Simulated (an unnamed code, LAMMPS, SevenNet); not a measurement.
## hcp Zn, elastic constant C33

Reference value: 68.5 GPa (measured, 0 K, extrapolated to 0 K; zero-point effects included; as tabulated in Galib et al. (2023), arXiv:2209.08184).

```
level (code)           value (GPa)  cell (Å³/atom)
---------------------  -----------  --------------
ReaxFF ZnOH (LAMMPS)           210           14.69
SevenNet-0 (SevenNet)         44.6           15.47
LDA (unnamed code)                   ___           13.62
PBE (unnamed code)                  65.4           15.24
r²SCAN (unnamed code)               71.7           14.47
```

Problem. Complete the blanks.

Solution. 
- LDA (unnamed code), value (GPa): 92.8

Differences against the reference: ReaxFF ZnOH +207 %, SevenNet-0 -35 %, LDA +35 %, PBE -4.5 %, r²SCAN +4.7 %.

Leaving aside ReaxFF ZnOH, which can be fitted to such values or carry a doubt: Nearest, and too close to rank with a margin of 3.3 % (twice that across the reference) picked here for doubts on the reference and the settings, and for temperature and zero-point motion: PBE (-4.5 %), r²SCAN (+4.7 %). Farthest off: SevenNet-0 (-35 %), LDA (+35 %). Within 20 %: PBE, r²SCAN.

The measured value isn't corrected to a static lattice, so vibrations enter the comparison.  Each level is taken at its own relaxed cell. Cutoffs differ between the levels. The unnamed code's density-functional and Hartree–Fock values are scalar-relativistic unless marked +SOC, with PAW data made under PBE.

Empirical potentials (ReaxFF ZnOH) are fitted to chosen data, which need not cover the solid at hand: agreement can be built in, and what lay outside the fit can be far off. Machine-learned potentials (SevenNet-0) are trained on DFT data, which may include these solids.

Differences are worked out from the printed values.
